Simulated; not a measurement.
# AlNH4 (triplet): correlated methods under varied settings at distance Al1–H4 along a hydrogen transfer = 2.145 Å

Aim: run AlNH4 (triplet) at one geometry under a spread of methods and options, and see what each costs and gives.

Computed with an electronic-structure code, Gaussian basis. Level: the settings change from run to run.

5 further runs of the same task are left out: 3 that didn't finish, 2 set aside as unsound or not needed.

### Step 1. What is computed

The geometry derives from fragments relaxed apart (PBE0/def2-TZVP) and kept rigid, so it is no stationary point. A hydrogen atom is moved between rigid fragments.

6 atoms, charge 0, spin multiplicity 3.

Atoms are counted from 1 here; the program's logs count them from 0.

Bond lengths: Al1–H2 1.586 Å, Al1–H3 1.586 Å, H4–N5 1.263 Å, N5–H6 1.040 Å. Angles: H2–Al1–H3 120.0°, H4–N5–H6 105.0°.

As a file:

```xyz
6
charge 0, multiplicity 3
Al   -1.1551    0.0225    0.0000
H    -1.9481    1.3959    0.0000
H    -1.9481   -1.3509    0.0000
H     0.9899    0.0225    0.0000
N     2.2529    0.0225    0.0000
H     2.5219   -0.9817    0.0000
```

### Step 2. MP2 on UHF/cc-pVDZ

The input, in.yaml:

```yaml
crystal:
  periodic: [false, false, false]
  atoms:
    - {symbol: Al, position_ang: [-1.155147, 0.022483, 0.000000]}
    - {symbol: H, position_ang: [-1.948070, 1.395868, 0.000000]}
    - {symbol: H, position_ang: [-1.948071, -1.350901, 0.000000]}
    - {symbol: H, position_ang: [0.989853, 0.022483, 0.000000]}
    - {symbol: N, position_ang: [2.252853, 0.022483, 0.000000]}
    - {symbol: H, position_ang: [2.521935, -0.981743, 0.000000]}
basis:
  gaussian: {orbitals: cc-pVDZ}
magnetization: {spin_polarized: true, initial_magnetization: 2}
correlation: {method: mp2, electrons: outside_noble_gas}
```

Command:

```bash
> dft run in.yaml --threads 1 --pin off --events-out ev --progress --plain --max-ram 2393MiB
```

Output:

```text
Functional definition: HF
  name "HF"
  cite "Fock, Z. Phys. 61, 126 (1930) doi:10.1007/BF01340294"
  parent pbe
  exchange = exact_x
  correlation = 0
490 factors; integrals over basis functions are off by at most 1.5e-3 eV
mean field evaluation 1: about -8122.7245 eV, gradient 1.3e1 eV
mean field evaluation 2: about -8122.7567 eV, gradient 1.3e1 eV
mean field evaluation 4: about -8124.1183 eV, gradient 2.2e0 eV
mean field evaluation 8: about -8124.1964 eV, gradient 1.6e-1 eV
mean field -8124.19755980 eV, -298.5587535437 hartree, gradient 3.5e-6 eV, S^2 2.057747; 0 other end points of the search recorded, 0 dependent functions left out
6 core orbitals not correlated: weight in the atoms' cores, before any rotation towards them, 1.000 or more for the frozen orbitals, at most 0.000 for the correlated occupied ones
reference -8124.19755980 eV, -298.5587535437 hartree; 7, 5 occupied and 39, 41 virtual orbitals, 490 factors
second order -5.58576361 eV of doubles, -0.00000000 eV of singles
Total energy: -8129.78332341 eV, -298.7640265703 hartree
```

Run time: 0.42 s. Hardware: 1 thread of Arm Neoverse V1, shared host.

From the report: ⟨S²⟩ of the determinant 2.058 (pure triplet: 2.00).

### Step 3. CCSD(T) on UHF/6-31G

in.yaml, as its differences from that of step 2:

```diff
@@ -10,4 +10,4 @@
 basis:
-  gaussian: {orbitals: cc-pVDZ}
+  gaussian: {orbitals: 6-31G}
 magnetization: {spin_polarized: true, initial_magnetization: 2}
-correlation: {method: mp2, electrons: outside_noble_gas}
+correlation: {method: ccsd_t, electrons: all}
```

The command is unchanged.

Output, cut to the lines that bear on the results:

```text
Functional definition: HF
  name "HF"
  cite "Fock, Z. Phys. 61, 126 (1930) doi:10.1007/BF01340294"
  parent pbe
[...]
398 factors; integrals over basis functions are off by at most 3.1e-4 eV
[...]
mean field -8122.37318579 eV, -298.4917090355 hartree, gradient 5.8e-6 eV, S^2 2.062177; 2 other end points of the search recorded, 0 dependent functions left out
determinant -8122.37318579 eV, -298.4917090355 hartree, with singles and doubles -8126.62096363 eV, -298.6478119920 hartree
determinant -8120.38485721 eV, -298.4186393081 hartree, with singles and doubles -8124.99559433 eV, -298.5880807719 hartree
determinant -8119.98951164 eV, -298.4041106261 hartree, with singles and doubles -8124.30412898 eV, -298.5626698889 hartree
reference -8122.37318579 eV, -298.4917090355 hartree; 13, 11 occupied and 17, 19 virtual orbitals, 398 factors
second order -3.37520673 eV of doubles, -0.00000000 eV of singles
cycle   1  -4.24813094 eV  change   -3.5e-4 eV  update   9.9e-4
[...]
cycle   7  -4.24904594 eV  change   -8.3e-6 eV  update   8.5e-6
perturbative correction -0.06459587 eV, -0.0023738546 hartree
Total energy: -8126.68682761 eV, -298.6502324484 hartree
```

Wall time 2.1 s (1 thread of Arm Neoverse V1, shared host).

From the report: ⟨S²⟩ of the determinant 2.062 (pure triplet: 2.00); correlation -4.3136 eV; T1 0.014; largest double amplitude 0.04.

### Step 4. MP2 on ROHF/STO-3G

in.yaml, as its differences from that of step 3:

```diff
@@ -10,4 +10,5 @@
 basis:
-  gaussian: {orbitals: 6-31G}
-magnetization: {spin_polarized: true, initial_magnetization: 2}
-correlation: {method: ccsd_t, electrons: all}
+  gaussian: {orbitals: STO-3G}
+magnetization: {spin_polarized: false, initial_magnetization: 2}
+correlation: {method: mp2, electrons: valence}
+scf: {lower_state_search: off}
```

Same command.

Output, cut to the lines that bear on the results:

```text
Functional definition: HF
  name "HF"
  cite "Fock, Z. Phys. 61, 126 (1930) doi:10.1007/BF01340294"
  parent pbe
[...]
204 factors; integrals over basis functions are off by at most 3.3e-5 eV
[...]
mean field -8024.31795199 eV, -294.8882456577 hartree, gradient 5.8e-6 eV, S^2 2.000000; 0 other end points of the search recorded, 0 dependent functions left out
6 core orbitals not correlated: weight in the atoms' cores, before any rotation towards them, 0.999 or more for the frozen orbitals, at most 0.000 for the correlated occupied ones
reference -8024.31795199 eV, -294.8882456577 hartree; 7, 5 occupied and 5, 7 virtual orbitals, 204 factors
second order -1.76997081 eV of doubles, -0.09134445 eV of singles
Total energy: -8026.17926725 eV, -294.9566477316 hartree
Checks for a lower state left out: stability, starts, cluster_reference, orbital_swaps, neighbouring_geometries, increment
```

Wall time 0.09 s (1 thread of Arm Neoverse V1, shared host).

### Step 5. MP2 on UHF/6-31G

in.yaml, as its differences from that of step 4:

```diff
@@ -10,5 +10,5 @@
 basis:
-  gaussian: {orbitals: STO-3G}
-magnetization: {spin_polarized: false, initial_magnetization: 2}
-correlation: {method: mp2, electrons: valence}
-scf: {lower_state_search: off}
+  gaussian: {orbitals: 6-31G, fitting: {mean_field: def2-universal-jkfit}}
+magnetization: {spin_polarized: true, initial_magnetization: 2}
+correlation: {method: mp2, electrons: all}
+output: {forces: true}
```

Launched as before.

Output, cut to the lines that bear on the results:

```text
Functional definition: HF
  name "HF"
  cite "Fock, Z. Phys. 61, 126 (1930) doi:10.1007/BF01340294"
  parent pbe
[...]
277 factors; integrals over basis functions are off by at most 9.9e-2 eV
[...]
mean field -8122.37310788 eV, -298.4917061723 hartree, gradient 2.0e-6 eV, S^2 2.062174; 0 other end points of the search recorded, 0 dependent functions left out
reference -8122.37310788 eV, -298.4917061723 hartree; 13, 11 occupied and 17, 19 virtual orbitals, 277 factors
second order -3.37272425 eV of doubles, -0.00000000 eV of singles
[...]
Total energy: -8125.74583213 eV, -298.6156515024 hartree
Atom 0 at    -1.155147     0.022483     0.000000 Å, force     0.241232     0.032011    -0.000000 eV/Å
Atom 1 at    -1.948070     1.395868     0.000000 Å, force    -0.226596     0.393838     0.000000 eV/Å
Atom 2 at    -1.948071    -1.350901     0.000000 Å, force    -0.240884    -0.425612     0.000000 eV/Å
Atom 3 at     0.989853     0.022483     0.000000 Å, force     3.212381    -0.136400     0.000000 eV/Å
Atom 4 at     2.252853     0.022483     0.000000 Å, force    -2.866654     0.348194     0.000000 eV/Å
Atom 5 at     2.521935    -0.981743     0.000000 Å, force    -0.119478    -0.212031    -0.000000 eV/Å
Dipole moment:    -0.254363    -0.345133    -0.000000 e Å
```

Wall time 0.27 s (1 thread of Arm Neoverse V1, shared host).

From the report: ⟨S²⟩ of the determinant 2.062 (pure triplet: 2.00).

### Step 6. The runs in one table

Where basis and cores are those of an earlier UCCSDT(Q)/cc-pVDZ run (-8131.1073 eV), and the state is the same kind, the miss against it is given.

| level | correlated | functions | energy (eV) | from UCCSDT(Q) (meV) | time |
| --- | --- | --- | --- | --- | --- |
| MP2 on UHF/cc-pVDZ | outside noble gas | 52 | -8129.7833 | 1324.0 | 0.42 s |
| CCSD(T) on UHF/6-31G | all | 30 | -8126.6868 |  | 2.1 s |
| MP2 on ROHF/STO-3G | valence | 18 | -8026.1793 |  | 0.09 s |
| MP2 on UHF/6-31G | all | 30 | -8125.7458 |  | 0.27 s |

### Step 7. Outcome

| quantity | value |
| --- | --- |
| runs | 4 |
| quickest | MP2 on ROHF/STO-3G, 0.09 s |
| slowest | CCSD(T) on UHF/6-31G, 2.1 s |

Total energies in different bases, with other cores or another treatment of relativity can't be set against each other. CCSD(T) on UHF/6-31G took 23 times as long as MP2 on ROHF/STO-3G; the jobs differ in more than the method.
